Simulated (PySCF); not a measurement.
# BN (triplet): changing the method, part 2 of 3

PySCF 2.14.0; each run moves one setting of the base script, with the edits that it forces. Earlier steps stand in the parts before.

## Step 5: Geometry optimisation

Variant 3 changes step after the SCF: analyze → optimize.

input.py

```python
from pyscf import gto, dft
from pyscf.geomopt.geometric_solver import optimize

mol = gto.M(
    atom='B 0 0 0; N 0 0 1.323',
    basis='aug-cc-pvdz',
    charge=0,
    spin=2,
    verbose=4,
)
mf = dft.ROKS(mol, xc='camb3lyp')
mf.kernel()
g = mf.nuc_grad_method()
g.grid_response = True
mol_eq = optimize(g.as_scanner(), maxsteps=30)
print('optimised geometry (angstrom)')
print(mol_eq.tostring('raw'))
print('orbital energies (hartree):', mf.mo_energy[..., max(0, mol.nelec[1]-3):mol.nelec[0]+3].round(4))
```

Run with:

```
$ OMP_NUM_THREADS=1 python input.py
```

Log:

```text
PySCF version 2.14.0

[INPUT] verbose = 4
[INPUT] num. atoms = 2
[INPUT] num. electrons = 12
[INPUT] charge = 0
[INPUT] spin (= nelec alpha-beta = 2S) = 2
[INPUT] symmetry False subgroup None
[INPUT] Mole.unit = angstrom
[INPUT] Symbol           X                Y                Z      unit          X                Y                Z       unit  Magmom
[INPUT]  1 B      0.000000000000   0.000000000000   0.000000000000 AA    0.000000000000   0.000000000000   0.000000000000 Bohr   0.0
[INPUT]  2 N      0.000000000000   0.000000000000   1.323000000000 AA    0.000000000000   0.000000000000   2.500107662800 Bohr   0.0

nuclear repulsion = 13.9993971142857
number of shells = 16
number of NR pGTOs = 70
number of NR cGTOs = 46
basis = aug-cc-pvdz
ecp = {}

******** <class 'pyscf.dft.roks.ROKS'> ********
method = ROKS
initial guess = minao
damping factor = 0
level_shift factor = 0
DIIS = <class 'pyscf.scf.diis.CDIIS'>
diis_start_cycle = 1
diis_space = 8
diis_damp = 0
SCF conv_tol = 1e-09
SCF conv_tol_grad = None
SCF max_cycles = 50
direct_scf = True
direct_scf_tol = 1e-13
num. doubly occ = 5  num. singly occ = 2
XC library pyscf.dft.libxc version 7.0.0
    S. Lehtola, C. Steigemann, M. J.T. Oliveira, and M. A.L. Marques.,  SoftwareX 7, 1–5 (2018)
XC functionals = camb3lyp
    T. Yanai, D. P. Tew, and N. C. Handy.,  Chem. Phys. Lett. 393, 51 (2004)
radial grids:
    Treutler-Ahlrichs [JCP 102, 346 (1995); DOI:10.1063/1.469408] (M4) radial grids

becke partition: Becke, JCP 88, 2547 (1988); DOI:10.1063/1.454033
pruning grids: <function nwchem_prune>
grids dens level: 3
symmetrized grids: False
atomic radii adjust function: <function treutler_atomic_radii_adjust>
small_rho_cutoff = 0
Set gradient conv threshold to 3.16228e-05
tot grids = 27952
init E= -79.3689360594713
  HOMO = -0.23153348233859  LUMO = 0.0125855529425157  gap/eV = 6.64282
cycle= 1 E= -79.3474868339693  delta_E= 0.0214  |g|= 0.228  |ddm|= 1.15
  HOMO = -0.271252880077858  LUMO = 0.00832427092287513  gap/eV = 7.60768
cycle= 2 E= -79.2908075211975  delta_E= 0.0567  |g|= 0.48  |ddm|= 0.455
  HOMO = -0.273851119409527  LUMO = 0.0139287159632626  gap/eV = 7.83089
cycle= 3 E= -79.3755410134682  delta_E= -0.0847  |g|= 0.0658  |ddm|= 0.341
  HOMO = -0.257612272667832  LUMO = 0.0206441963582698  gap/eV = 7.57174
cycle= 4 E= -79.3775329491728  delta_E= -0.00199  |g|= 0.0299  |ddm|= 0.0543
  HOMO = -0.257538159299041  LUMO = 0.020667601193791  gap/eV = 7.57036
cycle= 5 E= -79.3785019273893  delta_E= -0.000969  |g|= 0.00713  |ddm|= 0.0605
  HOMO = -0.25889006946178  LUMO = 0.0205368485903357  gap/eV = 7.60359
cycle= 6 E= -79.3785635467923  delta_E= -6.16e-05  |g|= 0.0012  |ddm|= 0.0184
  HOMO = -0.258653380018395  LUMO = 0.0206575584271681  gap/eV = 7.60044
cycle= 7 E= -79.3785645318624  delta_E= -9.85e-07  |g|= 0.000154  |ddm|= 0.00195
  HOMO = -0.25873343456325  LUMO = 0.0206577746301126  gap/eV = 7.60262
cycle= 8 E= -79.37856455566  delta_E= -2.38e-08  |g|= 2.07e-05  |ddm|= 0.000273
  HOMO = -0.258725867840989  LUMO = 0.0206606265058466  gap/eV = 7.60249
cycle= 9 E= -79.3785645564449  delta_E= -7.85e-10  |g|= 6.73e-06  |ddm|= 5.39e-05
  HOMO = -0.258726114007774  LUMO = 0.0206608607642674  gap/eV = 7.60251
Extra cycle  E= -79.3785645565015  delta_E= -5.65e-11  |g|= 6.3e-06  |ddm|= 1.54e-05
converged SCF energy = -79.3785645565015
Create scanner for <class 'pyscf.grad.roks.Gradients'>
Create scanner for <class 'pyscf.dft.roks.ROKS'>
input.py

Current date and time:

#|     Arguments passed to driver run_optimizer():      |#
logIni                    <dir>
maxiter                   30
----------------------------------------------------------
Custom engine selected.
Bonds will be generated from interatomic distances less than 1.20 times sum of covalent radii
6 internal coordinates being used (instead of 6 Cartesians)
Internal coordinate system (atoms numbered from 1):
Distance 1-2
Translation-X 1-2
Translation-Y 1-2
Translation-Z 1-2
Rotation-A 1-2
Rotation-B 1-2
Rotation-C 1-2
> ===== Optimization Info: ====
> Job type: Energy minimization
> Maximum number of optimization cycles: 30
> Initial / maximum trust radius (Angstrom): 0.100 / 0.300
> Convergence Criteria:
> Will converge when all 5 criteria are reached:
>  |Delta-E| < 1.00e-06
>  RMS-Grad  < 3.00e-04
>  Max-Grad  < 4.50e-04
>  RMS-Disp  < 1.20e-03
>  Max-Disp  < 1.80e-03
> === End Optimization Info ===

Geometry optimization cycle 1
Cartesian coordinates (Angstrom)
 Atom        New coordinates             dX        dY        dZ
   B   0.000000   0.000000   0.000000    0.000000  0.000000  0.000000
   N   0.000000   0.000000   1.323000    0.000000  0.000000  0.000000

WARN: Mole.unit (angstrom) is changed to Bohr

New geometry
   1 B      0.000000000000   0.000000000000   0.000000000000 AA    0.000000000000   0.000000000000   0.000000000000 Bohr
   2 N      0.000000000000   0.000000000000   1.323000000000 AA    0.000000000000   0.000000000000   2.500107662800 Bohr

******** <class 'pyscf.scf.hf.ROKS_Scanner'> ********
method = ROKS_Scanner
initial guess = minao
damping factor = 0
level_shift factor = 0
DIIS = <class 'pyscf.scf.diis.CDIIS'>
diis_start_cycle = 1
diis_space = 8
diis_damp = 0
SCF conv_tol = 1e-09
SCF conv_tol_grad = None
SCF max_cycles = 50
direct_scf = True
direct_scf_tol = 1e-13
num. doubly occ = 5  num. singly occ = 2
XC library pyscf.dft.libxc version 7.0.0
    S. Lehtola, C. Steigemann, M. J.T. Oliveira, and M. A.L. Marques.,  SoftwareX 7, 1–5 (2018)
XC functionals = camb3lyp
    T. Yanai, D. P. Tew, and N. C. Handy.,  Chem. Phys. Lett. 393, 51 (2004)
radial grids:
    Treutler-Ahlrichs [JCP 102, 346 (1995); DOI:10.1063/1.469408] (M4) radial grids

becke partition: Becke, JCP 88, 2547 (1988); DOI:10.1063/1.454033
pruning grids: <function nwchem_prune>
grids dens level: 3
symmetrized grids: False
atomic radii adjust function: <function treutler_atomic_radii_adjust>
small_rho_cutoff = 0
Set gradient conv threshold to 3.16228e-05
tot grids = 27952
init E= -79.3785645565015
  HOMO = -0.258726731288387  LUMO = 0.0206611754217745  gap/eV = 7.60253
cycle= 1 E= -79.3785645564821  delta_E= 1.94e-11  |g|= 1.21e-05  |ddm|= 1.19e-05
  HOMO = -0.258725110534423  LUMO = 0.0206612094709815  gap/eV = 7.60249
Extra cycle  E= -79.3785645563678  delta_E= 1.14e-10  |g|= 2.28e-05  |ddm|= 2.07e-05
converged SCF energy = -79.3785645563678

******** <class 'pyscf.grad.rhf.Gradients_Scanner'> for <class 'pyscf.scf.hf.ROKS_Scanner'> ********
unit = Eh/Bohr
grid_response = True
--------------- ROKS_Scanner gradients ---------------
         x                y                z
0 B    -0.0000000000    -0.0000000000    -0.0081584755
1 N     0.0000000000     0.0000000000     0.0081584755
----------------------------------------------
cycle 1: E = -79.3785645564  dE = -79.3786  norm(grad) = 0.0115378
Step    0 : Gradient = 8.158e-03/8.158e-03 (rms/max) Energy = -79.3785645564
Hessian Eigenvalues: 5.00000e-02 5.00000e-02 5.00000e-02 ... 5.00000e-02 5.00000e-02 6.11900e-01

Geometry optimization cycle 2
Cartesian coordinates (Angstrom)
 Atom        New coordinates             dX        dY        dZ
   B   0.000000   0.000000   0.003528    0.000000  0.000000  0.003528
   N  -0.000000  -0.000000   1.319472   -0.000000 -0.000000 -0.003528
New geometry
   1 B      0.000000000000   0.000000000000   0.003527763866 AA    0.000000000000   0.000000000000   0.006666507539 Bohr
   2 N     -0.000000000000  -0.000000000000   1.319472236134 AA   -0.000000000000  -0.000000000000   2.493441155261 Bohr

******** <class 'pyscf.scf.hf.ROKS_Scanner'> ********
method = ROKS_Scanner
initial guess = minao
damping factor = 0
level_shift factor = 0
DIIS = <class 'pyscf.scf.diis.CDIIS'>
diis_start_cycle = 1
diis_space = 8
diis_damp = 0
SCF conv_tol = 1e-09
SCF conv_tol_grad = None
SCF max_cycles = 50
direct_scf = True
direct_scf_tol = 1e-13
num. doubly occ = 5  num. singly occ = 2
XC library pyscf.dft.libxc version 7.0.0
    S. Lehtola, C. Steigemann, M. J.T. Oliveira, and M. A.L. Marques.,  SoftwareX 7, 1–5 (2018)
XC functionals = camb3lyp
    T. Yanai, D. P. Tew, and N. C. Handy.,  Chem. Phys. Lett. 393, 51 (2004)
radial grids:
    Treutler-Ahlrichs [JCP 102, 346 (1995); DOI:10.1063/1.469408] (M4) radial grids

becke partition: Becke, JCP 88, 2547 (1988); DOI:10.1063/1.454033
pruning grids: <function nwchem_prune>
grids dens level: 3
symmetrized grids: False
atomic radii adjust function: <function treutler_atomic_radii_adjust>
small_rho_cutoff = 0
Set gradient conv threshold to 3.16228e-05
tot grids = 27952
init E= -79.3842137791111
  HOMO = -0.256281334823055  LUMO = 0.0226969400859357  gap/eV = 7.59139
cycle= 1 E= -79.3786143892203  delta_E= 0.0056  |g|= 0.00413  |ddm|= 0.0116
  HOMO = -0.258685892740738  LUMO = 0.0210816097260543  gap/eV = 7.61286
cycle= 2 E= -79.3786115491162  delta_E= 2.84e-06  |g|= 0.00576  |ddm|= 0.00633
  HOMO = -0.258719794567316  LUMO = 0.0212016588329858  gap/eV = 7.61705
cycle= 3 E= -79.3786209089776  delta_E= -9.36e-06  |g|= 0.00111  |ddm|= 0.00376
  HOMO = -0.258444632871426  LUMO = 0.0212909416559183  gap/eV = 7.61199
cycle= 4 E= -79.3786213826645  delta_E= -4.74e-07  |g|= 0.000225  |ddm|= 0.00107
  HOMO = -0.258490188420102  LUMO = 0.0212937661811265  gap/eV = 7.61331
cycle= 5 E= -79.3786214371769  delta_E= -5.45e-08  |g|= 6.03e-05  |ddm|= 0.000435
  HOMO = -0.258474494147134  LUMO = 0.0213009001877197  gap/eV = 7.61308
cycle= 6 E= -79.3786214414274  delta_E= -4.25e-09  |g|= 7.01e-06  |ddm|= 0.000147
  HOMO = -0.258478974789263  LUMO = 0.0213001587268736  gap/eV = 7.61318
cycle= 7 E= -79.3786214415413  delta_E= -1.14e-10  |g|= 8.48e-07  |ddm|= 2.48e-05
  HOMO = -0.258478612094206  LUMO = 0.0213003312992256  gap/eV = 7.61317
Extra cycle  E= -79.3786214415423  delta_E= -9.52e-13  |g|= 3.37e-07  |ddm|= 2.28e-06
converged SCF energy = -79.3786214415423

******** <class 'pyscf.grad.rhf.Gradients_Scanner'> for <class 'pyscf.scf.hf.ROKS_Scanner'> ********
unit = Eh/Bohr
grid_response = True
--------------- ROKS_Scanner gradients ---------------
         x                y                z
0 B    -0.0000000000     0.0000000000    -0.0003184649
1 N     0.0000000000    -0.0000000000     0.0003184649
----------------------------------------------
cycle 2: E = -79.3786214415  dE = -5.68852e-05  norm(grad) = 0.000450377
Step    1 : Displace = 3.528e-03/3.528e-03 (rms/max) Trust = 1.000e-01 (=) Grad = 3.185e-04/3.185e-04 (rms/max) E (change) = -79.3786214415 (-5.689e-05) Quality = 1.046
Hessian Eigenvalues: 5.00000e-02 5.00000e-02 5.00000e-02 ... 5.00000e-02 5.00000e-02 5.88015e-01

Geometry optimization cycle 3
Cartesian coordinates (Angstrom)
 Atom        New coordinates             dX        dY        dZ
   B   0.000000   0.000000   0.003671    0.000000 -0.000000  0.000143
   N  -0.000000  -0.000000   1.319329   -0.000000  0.000000 -0.000143
New geometry
   1 B      0.000000000000   0.000000000000   0.003671063291 AA    0.000000000000   0.000000000000   0.006937304205 Bohr
   2 N     -0.000000000000  -0.000000000000   1.319328936709 AA   -0.000000000000  -0.000000000000   2.493170358594 Bohr

******** <class 'pyscf.scf.hf.ROKS_Scanner'> ********
method = ROKS_Scanner
initial guess = minao
damping factor = 0
level_shift factor = 0
DIIS = <class 'pyscf.scf.diis.CDIIS'>
diis_start_cycle = 1
diis_space = 8
diis_damp = 0
SCF conv_tol = 1e-09
SCF conv_tol_grad = None
SCF max_cycles = 50
direct_scf = True
direct_scf_tol = 1e-13
num. doubly occ = 5  num. singly occ = 2
XC library pyscf.dft.libxc version 7.0.0
    S. Lehtola, C. Steigemann, M. J.T. Oliveira, and M. A.L. Marques.,  SoftwareX 7, 1–5 (2018)
XC functionals = camb3lyp
    T. Yanai, D. P. Tew, and N. C. Handy.,  Chem. Phys. Lett. 393, 51 (2004)
radial grids:
    Treutler-Ahlrichs [JCP 102, 346 (1995); DOI:10.1063/1.469408] (M4) radial grids

becke partition: Becke, JCP 88, 2547 (1988); DOI:10.1063/1.454033
pruning grids: <function nwchem_prune>
grids dens level: 3
symmetrized grids: False
atomic radii adjust function: <function treutler_atomic_radii_adjust>
small_rho_cutoff = 0
Set gradient conv threshold to 3.16228e-05
tot grids = 27952
init E= -79.3788490262551
  HOMO = -0.258378734944039  LUMO = 0.0213830988991659  gap/eV = 7.61271
cycle= 1 E= -79.3786215142757  delta_E= 0.000228  |g|= 0.000168  |ddm|= 0.000473
  HOMO = -0.258476968908737  LUMO = 0.0213169545480234  gap/eV = 7.61358
cycle= 2 E= -79.3786215096202  delta_E= 4.66e-09  |g|= 0.000234  |ddm|= 0.000257
  HOMO = -0.25847834858973  LUMO = 0.0213218131805913  gap/eV = 7.61375
cycle= 3 E= -79.3786215250129  delta_E= -1.54e-08  |g|= 4.53e-05  |ddm|= 0.000153
  HOMO = -0.258467168065979  LUMO = 0.0213254231640458  gap/eV = 7.61354
cycle= 4 E= -79.3786215257985  delta_E= -7.86e-10  |g|= 9.01e-06  |ddm|= 4.32e-05
  HOMO = -0.258469449789268  LUMO = 0.0213254624049474  gap/eV = 7.61361
Extra cycle  E= -79.3786215258195  delta_E= -2.11e-11  |g|= 1.39e-05  |ddm|= 1.69e-05
converged SCF energy = -79.3786215258195

******** <class 'pyscf.grad.rhf.Gradients_Scanner'> for <class 'pyscf.scf.hf.ROKS_Scanner'> ********
unit = Eh/Bohr
grid_response = True
--------------- ROKS_Scanner gradients ---------------
         x                y                z
0 B     0.0000000000    -0.0000000000     0.0000087288
1 N    -0.0000000000     0.0000000000    -0.0000087288
----------------------------------------------
cycle 3: E = -79.3786215258  dE = -8.42772e-08  norm(grad) = 1.23443e-05
Step    2 : Displace = 1.433e-04/1.433e-04 (rms/max) Trust = 1.414e-01 (+) Grad = 8.729e-06/8.729e-06 (rms/max) E (change) = -79.3786215258 (-8.428e-08) Quality = 0.977
Hessian Eigenvalues: 5.00000e-02 5.00000e-02 5.00000e-02 ... 5.00000e-02 5.00000e-02 5.88015e-01
Converged! =D

    #| If this code has benefited your research, please support us by citing: |#
    #| Wang, L.-P.; Song, C.C. (2016) "Geometry optimization made simple with |#
    #| translation and rotation coordinates", J. Chem, Phys. 144, 214108.     |#
    #|                                     |#
optimised geometry (angstrom)
B           0.00000000        0.00000000        0.00367106
N          -0.00000000       -0.00000000        1.31932894
orbital energies (hartree): [-0.9007 -0.4492 -0.38   -0.2855 -0.2587  0.0207  0.0218  0.0366]
```

It took 7.5 s on 1 thread of Arm Neoverse V2, shared host; peak memory 0.25 GiB.

Result: at the starting geometry E(SCF) = -79.378565 Eh (no change), 9 cycles, optimised bond 1.316 Å in 3 steps; the optimisation lowers the energy by 0.002 eV.

The steps of the relaxation:

```
step  energy from step 1 (hartree)
   1                      0.000000
   2                     -0.000057
   3                     -0.000057
```

The bond:

```
 bond  before (Å)  after (Å)  change (Å)
B1–N2       1.323      1.316      -0.007
```

[end of part 2 of 3]
